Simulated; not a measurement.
# BF (singlet): the correlation ladder at distance B1–F2 = 2.801 Å, cc-pVDZ

Aim: climb from Hartree-Fock through coupled cluster and multireference methods for BF (singlet) at one geometry and basis, and see what each rung misses.

The runs use an electronic-structure code, Gaussian basis; cc-pVDZ, core rule «outside noble gas», up to 2 orbitals frozen.

Plan: UHF; CCSD(T) on RHF; CCSD(T) on UHF; BCCD(T) on RHF; CISD; CCSDT(Q) on RHF; CCSDT(Q) on UHF; CCSDTQ on RHF; CASSCF and MRCISD+Q, 2 electrons in 2 orbitals; CASSCF and NEVPT2, 2 electrons in 2 orbitals; CASSCF and MRCISD+Q, 10 electrons in 8 orbitals; CASSCF and NEVPT2, 10 electrons in 8 orbitals.

32 further runs of the same task are left out: 14 for a known fault of the program, 14 that didn't finish, 4 set aside as unsound or not needed.

## 1. The system

The geometry derives from a PBE0/def2-TZVP stationary point (not a proven minimum). One bond is set to the value named and the two fragments are kept rigid.

2 atoms, charge 0, spin multiplicity 1.

Atoms are counted from 1 here; the program's logs count them from 0.

No contacts short enough for the rule that draws bonds.

In the tables R marks a restricted determinant and U an unrestricted one; 'pair' is the active space of 2 electrons in 2 orbitals; 'valence' is the active space of 10 electrons in 8 orbitals; energies count from the table's Hartree-Fock row.

## 2. UHF

File in.yaml:

```yaml
crystal:
  periodic: [false, false, false]
  atoms:
    - {symbol: B, position_ang: [0.000000, 0.000000, 0.000000]}
    - {symbol: F, position_ang: [0.000000, 0.000000, 2.801000]}
basis:
  gaussian: {orbitals: cc-pVDZ}
magnetization: {spin_polarized: true, initial_magnetization: 0}
hamiltonian: {xc: hf}
output: {orbitals: {seedname: orbitals}}
```

Started as:

```bash
dft run in.yaml --threads 1 --pin off --events-out ev --progress --plain --max-ram 2393MiB
```

Output:

```text
Functional definition: HF
  name "HF"
  cite "Fock, Z. Phys. 61, 126 (1930) doi:10.1007/BF01340294"
  parent pbe
  exchange = exact_x
  correlation = 0
262 factors; integrals over basis functions are off by at most 1.3e-3 eV
mean field evaluation 1: about -3366.4963 eV, gradient 2.8e1 eV
mean field evaluation 2: about -3366.4967 eV, gradient 2.8e1 eV
mean field evaluation 4: about -3369.7007 eV, gradient 3.1e0 eV
mean field evaluation 8: about -3369.9571 eV, gradient 3.5e-1 eV
mean field evaluation 16: about -3371.2896 eV, gradient 3.3e0 eV
mean field evaluation 32: about -3369.9933 eV, gradient 1.4e0 eV
mean field evaluation 64: about -3371.6533 eV, gradient 7.8e-2 eV
mean field evaluation 96: about -3368.6657 eV, gradient 8.7e0 eV
mean field evaluation 128: about -3371.6072 eV, gradient 8.9e-1 eV
mean field evaluation 160: about -3371.5720 eV, gradient 2.9e-1 eV
mean field evaluation 192: about -3371.5722 eV, gradient 1.9e-1 eV
mean field evaluation 224: about -3371.7478 eV, gradient 5.9e-6 eV
mean field -3371.74780331 eV, -123.9094463187 hartree, gradient 5.9e-6 eV, S^2 0.944728; 6 other end points of the search recorded, 0 dependent functions left out
reference -3371.74780331 eV, -123.9094463187 hartree; 7, 7 occupied and 21, 21 virtual orbitals, 262 factors
Total energy: -3371.74780331 eV, -123.9094463187 hartree
```

Run time: 0.36 s. Hardware: 1 thread of Intel Xeon Platinum 8488C, shared host.

From the report: ⟨S²⟩ of the determinant 0.945 (pure singlet: 0.00). The determinant is far from a pure spin state, so its energy mixes those of several spin states (harmless only where they are near-degenerate, as at dissociation).

The unrestricted solution breaks the spin symmetry, so the restricted determinant is unstable here.

## 3. CCSD(T) on RHF

File in.yaml:

```yaml
crystal:
  periodic: [false, false, false]
  atoms:
    - {symbol: B, position_ang: [0.000000, 0.000000, 0.000000]}
    - {symbol: F, position_ang: [0.000000, 0.000000, 2.801000]}
basis:
  gaussian: {orbitals: cc-pVDZ}
magnetization: {spin_polarized: false}
correlation: {method: ccsd_t, electrons: outside_noble_gas}
```

Launched as before.

Output, shortened:

```text
Functional definition: HF
  name "HF"
  cite "Fock, Z. Phys. 61, 126 (1930) doi:10.1007/BF01340294"
  parent pbe
[...]
262 factors; integrals over basis functions are off by at most 1.3e-3 eV
[...]
mean field -3369.95849757 eV, -123.8436905457 hartree, gradient 3.0e-6 eV, S^2 0.000000; 0 other end points of the search recorded, 0 dependent functions left out; unrestricted orbitals would lower it
[...]
unrestricted determinant -3371.74780326 eV, -123.9094463172 hartree, S^2 0.9447
2 core orbitals not correlated: weight in the atoms' cores, before any rotation towards them, 1.000 or more for the frozen orbitals, at most 0.000 for the correlated occupied ones
reference -3369.95849757 eV, -123.8436905457 hartree; 5, 5 occupied and 21, 21 virtual orbitals, 262 factors
second order -7.03469460 eV of doubles, -0.00000000 eV of singles
cycle   1  -6.81498069 eV  change    2.2e-1 eV  update   2.6e-1
[...]
cycle  18  -7.79035192 eV  change    6.9e-6 eV  update   7.7e-6
perturbative correction -0.57804030 eV, -0.0212425893 hartree
Total energy: -3378.32688979 eV, -124.1512232875 hartree
```

Wall time 0.3 s (1 thread of Intel Xeon Platinum 8488C, shared host).

From the report: correlation -8.3684 eV; T1 0.085; largest double amplitude 0.29.

## 4. CCSD(T) on UHF

Edit in.yaml of step 3 so:

```diff
@@ -7,3 +7,3 @@
   gaussian: {orbitals: cc-pVDZ}
-magnetization: {spin_polarized: false}
+magnetization: {spin_polarized: true, initial_magnetization: 0}
 correlation: {method: ccsd_t, electrons: outside_noble_gas}
```

Launched as before.

Output, shortened:

```text
Functional definition: HF
  name "HF"
  cite "Fock, Z. Phys. 61, 126 (1930) doi:10.1007/BF01340294"
  parent pbe
[...]
262 factors; integrals over basis functions are off by at most 1.3e-3 eV
[...]
mean field -3371.74780331 eV, -123.9094463187 hartree, gradient 2.7e-6 eV, S^2 0.944728; 22 other end points of the search recorded, 0 dependent functions left out
determinant -3371.74780331 eV, -123.9094463187 hartree, with singles and doubles -3377.77335408 eV, -124.1308812255 hartree
determinant -3371.65062940 eV, -123.9058752435 hartree, with singles and doubles -3377.42641322 eV, -124.1181313840 hartree
determinant -3371.61520124 eV, -123.9045732826 hartree, with singles and doubles -3377.36571073 eV, -124.1159006086 hartree
determinant -3371.57552428 eV, -123.9031151813 hartree, with singles and doubles -3377.32724998 eV, -124.1144872021 hartree
[...]
determinant -3371.61520124 eV, -123.9045732826 hartree, with singles and doubles -3377.36600471 eV, -124.1159114123 hartree
determinant -3371.57552428 eV, -123.9031151813 hartree, with singles and doubles -3377.32745229 eV, -124.1144946368 hartree
determinant -3369.95849757 eV, -123.8436905457 hartree, with singles and doubles -3377.74885239 eV, -124.1299808050 hartree
determinant -3369.62516107 eV, -123.8314406553 hartree, with singles and doubles -3377.42937384 eV, -124.1182401848 hartree
2 core orbitals not correlated: weight in the atoms' cores, before any rotation towards them, 1.000 or more for the frozen orbitals, at most 0.000 for the correlated occupied ones
reference -3371.74780331 eV, -123.9094463187 hartree; 5, 5 occupied and 21, 21 virtual orbitals, 262 factors
second order -4.98072597 eV of doubles, -0.00000000 eV of singles
cycle   1  -6.11169425 eV  change    3.2e-6 eV  update   6.2e-6
perturbative correction -0.14532111 eV, -0.0053404525 hartree
Total energy: -3378.00481867 eV, -124.1393873923 hartree
```

Run time: 2.8 s. Hardware: 1 thread of Intel Xeon Platinum 8488C, shared host.

From the report: ⟨S²⟩ of the determinant 0.945 (pure singlet: 0.00); correlation -6.2570 eV; T1 0.075; largest double amplitude 0.18. The determinant is far from a pure spin state, so its energy mixes those of several spin states (harmless only where they are near-degenerate, as at dissociation).

## 5. BCCD(T) on RHF

File in.yaml:

```yaml
crystal:
  periodic: [false, false, false]
  atoms:
    - {symbol: B, position_ang: [0.000000, 0.000000, 0.000000]}
    - {symbol: F, position_ang: [0.000000, 0.000000, 2.801000]}
basis:
  gaussian: {orbitals: cc-pVDZ}
magnetization: {spin_polarized: false}
correlation: {method: bccd_t, electrons: outside_noble_gas}
```

Same command.

Output, shortened:

```text
Functional definition: HF
  name "HF"
  cite "Fock, Z. Phys. 61, 126 (1930) doi:10.1007/BF01340294"
  parent pbe
[...]
262 factors; integrals over basis functions are off by at most 1.3e-3 eV
[...]
mean field -3369.95849757 eV, -123.8436905457 hartree, gradient 3.0e-6 eV, S^2 0.000000; 0 other end points of the search recorded, 0 dependent functions left out; unrestricted orbitals would lower it
[...]
unrestricted determinant -3371.74780326 eV, -123.9094463172 hartree, S^2 0.9447
2 core orbitals not correlated: weight in the atoms' cores, before any rotation towards them, 1.000 or more for the frozen orbitals, at most 0.000 for the correlated occupied ones
reference -3369.95849757 eV, -123.8436905457 hartree; 5, 5 occupied and 21, 21 virtual orbitals, 262 factors
second order -7.03469460 eV of doubles, -0.00000000 eV of singles
cycle   1  -6.47661237 eV  change    5.6e-1 eV  update   2.6e-1
[...]
cycle  20  -7.74630589 eV  change    5.9e-6 eV  update   2.3e-6
perturbative correction -0.43162767 eV, -0.0158620242 hartree
Total energy: -3378.13643112 eV, -124.1442240606 hartree
```

It took 0.36 s on 1 thread of Intel Xeon Platinum 8488C, shared host.

From the report: correlation -8.1779 eV; largest double amplitude 0.28.

## 6. CISD

File in.yaml:

```yaml
crystal:
  periodic: [false, false, false]
  atoms:
    - {symbol: B, position_ang: [0.000000, 0.000000, 0.000000]}
    - {symbol: F, position_ang: [0.000000, 0.000000, 2.801000]}
basis:
  gaussian: {orbitals: cc-pVDZ}
correlation: {active_space: {ras: {orbitals: [5, 0, 21], electrons: 10, max_holes: 2, max_particles: 2}, fixed_orbitals: true}}
```

Launched as before.

Output:

```text
Functional definition: HF
  name "HF"
  cite "Fock, Z. Phys. 61, 126 (1930) doi:10.1007/BF01340294"
  parent pbe
  exchange = exact_x
  correlation = 0
262 factors; integrals over basis functions are off by at most 1.3e-3 eV
mean field evaluation 1: about -3366.4963 eV, gradient 4.0e1 eV
mean field evaluation 2: about -3366.4967 eV, gradient 4.0e1 eV
mean field evaluation 4: about -3369.7007 eV, gradient 4.4e0 eV
mean field evaluation 8: about -3369.9571 eV, gradient 4.9e-1 eV
mean field -3369.95849757 eV, -123.8436905457 hartree, gradient 3.0e-6 eV, S^2 0.000000; 0 other end points of the search recorded, 0 dependent functions left out
reference -3369.95849757 eV, -123.8436905457 hartree; 7, 7 occupied and 21, 21 virtual orbitals, 262 factors
state -3376.99609935 eV, -124.1023176411 hartree
Total energy: -3376.99609935 eV, -124.1023176411 hartree
```

Wall time 0.51 s (1 thread of Intel Xeon Platinum 8488C, shared host).

From the report: 4,140 determinants.

## 7. CCSDT(Q) on RHF

File in.yaml:

```yaml
crystal:
  periodic: [false, false, false]
  atoms:
    - {symbol: B, position_ang: [0.000000, 0.000000, 0.000000]}
    - {symbol: F, position_ang: [0.000000, 0.000000, 2.801000]}
basis:
  gaussian: {orbitals: cc-pVDZ}
magnetization: {spin_polarized: false}
correlation: {method: ccsdt_q, electrons: outside_noble_gas}
```

Same command.

Output, shortened:

```text
Functional definition: HF
  name "HF"
  cite "Fock, Z. Phys. 61, 126 (1930) doi:10.1007/BF01340294"
  parent pbe
[...]
436 factors; integrals over basis functions are off by at most 1.1e-7 eV
[...]
mean field -3369.95849389 eV, -123.8436904107 hartree, gradient 3.1e-6 eV, S^2 0.000000; 0 other end points of the search recorded, 0 dependent functions left out; unrestricted orbitals would lower it
[...]
unrestricted determinant -3371.74783096 eV, -123.9094473351 hartree, S^2 0.9447
2 core orbitals not correlated: weight in the atoms' cores, before any rotation towards them, 1.000 or more for the frozen orbitals, at most 0.000 for the correlated occupied ones
reference -3369.95849389 eV, -123.8436904107 hartree; 5, 5 occupied and 21, 21 virtual orbitals, 436 factors
second order -7.03472957 eV of doubles, -0.00000000 eV of singles
cycle   1  -6.81497408 eV  change    2.2e-1 eV  update   2.7e-1
[...]
cycle  40  -8.26105840 eV  change    1.8e-7 eV  update   7.3e-7
perturbative correction -0.50744683 eV, -0.0186483270 hartree
WARN: the results are in doubt because among natural orbitals full CI differs from the method by +0.292 eV
Total energy: -3378.72699913 eV, -124.1659270344 hartree
In doubt: among natural orbitals full CI differs from the method by +0.292 eV
```

Run time: 1.9 s. Hardware: 1 thread of Intel Xeon Platinum 8488C, shared host.

From the report: correlation -8.7685 eV; T1 0.104; largest double amplitude 0.39. The program marks this result as in doubt; its last lines say why.

## 8. CCSDT(Q) on UHF

Edit in.yaml of step 7 so:

```diff
@@ -7,3 +7,3 @@
   gaussian: {orbitals: cc-pVDZ}
-magnetization: {spin_polarized: false}
+magnetization: {spin_polarized: true, initial_magnetization: 0}
 correlation: {method: ccsdt_q, electrons: outside_noble_gas}
```

The command is unchanged.

Output, shortened:

```text
Functional definition: HF
  name "HF"
  cite "Fock, Z. Phys. 61, 126 (1930) doi:10.1007/BF01340294"
  parent pbe
[...]
436 factors; integrals over basis functions are off by at most 1.1e-7 eV
[...]
mean field -3371.74783097 eV, -123.9094473352 hartree, gradient 1.9e-6 eV, S^2 0.944729; 22 other end points of the search recorded, 0 dependent functions left out
determinant -3371.74783097 eV, -123.9094473352 hartree, with singles and doubles -3377.77337981 eV, -124.1308821709 hartree
determinant -3371.65068472 eV, -123.9058772764 hartree, with singles and doubles -3377.42648701 eV, -124.1181340958 hartree
determinant -3371.61526354 eV, -123.9045755723 hartree, with singles and doubles -3377.36578954 eV, -124.1159035047 hartree
determinant -3371.57558924 eV, -123.9031175685 hartree, with singles and doubles -3377.32733088 eV, -124.1144901753 hartree
[...]
determinant -3371.57558924 eV, -123.9031175685 hartree, with singles and doubles -3377.32753359 eV, -124.1144976247 hartree
determinant -3369.95849389 eV, -123.8436904107 hartree, with singles and doubles -3377.74886336 eV, -124.1299812079 hartree
determinant -3369.62518652 eV, -123.8314415906 hartree, with singles and doubles -3377.42946231 eV, -124.1182434358 hartree
2 core orbitals not correlated: weight in the atoms' cores, before any rotation towards them, 1.000 or more for the frozen orbitals, at most 0.000 for the correlated occupied ones
reference -3371.74783097 eV, -123.9094473352 hartree; 5, 5 occupied and 21, 21 virtual orbitals, 436 factors
second order -4.98074080 eV of doubles, -0.00000000 eV of singles
cycle   1  -5.54351304 eV  change   -5.6e-1 eV  update   8.4e-2
[...]
cycle   6  -6.51811601 eV  change    3.1e-7 eV  update   1.2e-7
perturbative correction -0.14144769 eV, -0.0051981067 hartree
WARN: these amplitudes may be one of several solutions (largest doubles amplitude 0.57, level shift 0.00 eV)
Total energy: -3378.40739466 eV, -124.1541817870 hartree
```

Wall time 14 s (1 thread of Intel Xeon Platinum 8488C, shared host).

From the report: ⟨S²⟩ of the determinant 0.945 (pure singlet: 0.00); correlation -6.6596 eV; T1 0.140; largest double amplitude 0.57. The determinant is far from a pure spin state, so its energy mixes those of several spin states (harmless only where they are near-degenerate, as at dissociation). The report flags that the cluster equations may have other roots.

## 9. CCSDTQ on RHF

File in.yaml:

```yaml
crystal:
  periodic: [false, false, false]
  atoms:
    - {symbol: B, position_ang: [0.000000, 0.000000, 0.000000]}
    - {symbol: F, position_ang: [0.000000, 0.000000, 2.801000]}
basis:
  gaussian: {orbitals: cc-pVDZ}
magnetization: {spin_polarized: false}
correlation: {method: ccsdtq, electrons: outside_noble_gas}
```

Launched as before.

Output, shortened:

```text
Functional definition: HF
  name "HF"
  cite "Fock, Z. Phys. 61, 126 (1930) doi:10.1007/BF01340294"
  parent pbe
[...]
436 factors; integrals over basis functions are off by at most 1.1e-7 eV
[...]
mean field -3369.95849389 eV, -123.8436904107 hartree, gradient 3.1e-6 eV, S^2 0.000000; 0 other end points of the search recorded, 0 dependent functions left out; unrestricted orbitals would lower it
[...]
unrestricted determinant -3371.74783096 eV, -123.9094473351 hartree, S^2 0.9447
2 core orbitals not correlated: weight in the atoms' cores, before any rotation towards them, 1.000 or more for the frozen orbitals, at most 0.000 for the correlated occupied ones
reference -3369.95849389 eV, -123.8436904107 hartree; 5, 5 occupied and 21, 21 virtual orbitals, 436 factors
second order -7.03472957 eV of doubles, -0.00000000 eV of singles
cycle   1  -6.81497408 eV  change    2.2e-1 eV  update   2.7e-1
[...]
cycle  17  -8.35218444 eV  change   -1.7e-8 eV  update   6.0e-7
Total energy: -3378.31067834 eV, -124.1506275276 hartree
```

Run time: 3 min. Hardware: 1 thread of Intel Xeon Platinum 8488C, shared host; peak memory 0.51 GiB.

From the report: correlation -8.3522 eV; T1 0.110; largest double amplitude 0.37.

## 10. CASSCF and MRCISD+Q, 2 electrons in 2 orbitals

Edit in.yaml of step 9 so:

```diff
@@ -7,3 +7,2 @@
   gaussian: {orbitals: cc-pVDZ}
-magnetization: {spin_polarized: false}
-correlation: {method: ccsdtq, electrons: outside_noble_gas}
+correlation: {method: fic_mrcisd_q, electrons: outside_noble_gas, active_space: {window: {electrons: 2, orbitals: 2}}}
```

Same command.

Output, shortened:

```text
Functional definition: HF
  name "HF"
  cite "Fock, Z. Phys. 61, 126 (1930) doi:10.1007/BF01340294"
  parent pbe
[...]
262 factors; integrals over basis functions are off by at most 1.3e-3 eV
[...]
mean field -3369.95849757 eV, -123.8436905457 hartree, gradient 3.0e-6 eV, S^2 0.000000; 0 other end points of the search recorded, 0 dependent functions left out; unrestricted orbitals would lower it
reference -3369.95849757 eV, -123.8436905457 hartree; 7, 7 occupied and 21, 21 virtual orbitals, 262 factors
state -3371.89481032 eV, -123.9148487269 hartree
contracted CI cycle   1: correlation 0.00000000 eV, 0.0000000000 hartree, residual 2.75e1 eV
contracted CI cycle   2: correlation -5.55430725 eV, -0.2041170265 hartree, residual 3.32e0 eV
contracted CI cycle   3: correlation -5.71637429 eV, -0.2100728804 hartree, residual 1.18e0 eV
[...]
contracted CI cycle  10: correlation -6.56459230 eV, -0.2412443173 hartree, residual 1.88e-2 eV
contracted CI cycle  11: correlation -6.56460143 eV, -0.2412446530 hartree, residual 1.22e-2 eV
contracted CI cycle  12: correlation -6.56460460 eV, -0.2412447694 hartree, residual 6.98e-3 eV
contracted CI cycle  13: correlation -6.56460556 eV, -0.2412448046 hartree, residual 3.21e-3 eV
contracted CI cycle  14: correlation -6.56460575 eV, -0.2412448118 hartree, residual 1.72e-3 eV
contracted CI cycle  15: correlation -6.56460580 eV, -0.2412448135 hartree, residual 7.09e-4 eV
contracted CI cycle  16: correlation -6.56460581 eV, -0.2412448138 hartree, residual 2.62e-4 eV
contracted CI cycle  17: correlation -6.56460581 eV, -0.2412448138 hartree, residual 1.15e-4 eV
state -3370.57009569 eV, -123.8661663620 hartree; corrected -3378.00255981 eV, -124.1393043805 hartree
state -3371.89481032 eV, -123.9148487269 hartree; corrected -3378.11097234 eV, -124.1432884675 hartree
Total energy: -3378.11097234 eV, -124.1432884675 hartree
```

It took 0.57 s on 1 thread of Intel Xeon Platinum 8488C, shared host.

From the report: 4 determinants; active occupations 1.54, 0.46.

## 11. CASSCF and NEVPT2, 2 electrons in 2 orbitals

File in.yaml:

```yaml
crystal:
  periodic: [false, false, false]
  atoms:
    - {symbol: B, position_ang: [0.000000, 0.000000, 0.000000]}
    - {symbol: F, position_ang: [0.000000, 0.000000, 2.801000]}
basis:
  gaussian: {orbitals: cc-pVDZ}
correlation: {method: sc_nevpt2, electrons: outside_noble_gas, active_space: {window: {electrons: 2, orbitals: 2}}}
```

The command is unchanged.

Output, shortened:

```text
Functional definition: HF
  name "HF"
  cite "Fock, Z. Phys. 61, 126 (1930) doi:10.1007/BF01340294"
  parent pbe
[...]
262 factors; integrals over basis functions are off by at most 1.3e-3 eV
[...]
mean field -3369.95849757 eV, -123.8436905457 hartree, gradient 3.0e-6 eV, S^2 0.000000; 0 other end points of the search recorded, 0 dependent functions left out; unrestricted orbitals would lower it
reference -3369.95849757 eV, -123.8436905457 hartree; 7, 7 occupied and 21, 21 virtual orbitals, 262 factors
state -3371.89481032 eV, -123.9148487269 hartree
state -3371.89481032 eV, -123.9148487269 hartree; corrected -3377.20281096 eV, -124.1099141526 hartree
state -3370.57009569 eV, -123.8661663620 hartree
state -3370.57009569 eV, -123.8661663620 hartree; corrected -3377.03905408 eV, -124.1038961982 hartree
state -3371.89481032 eV, -123.9148487269 hartree; corrected -3377.20281096 eV, -124.1099141526 hartree
Total energy: -3377.20281096 eV, -124.1099141526 hartree
```

Run time: 0.27 s. Hardware: 1 thread of Intel Xeon Platinum 8488C, shared host.

From the report: 4 determinants; active occupations 1.54, 0.46.

(Part 1 of 2 ends here.)
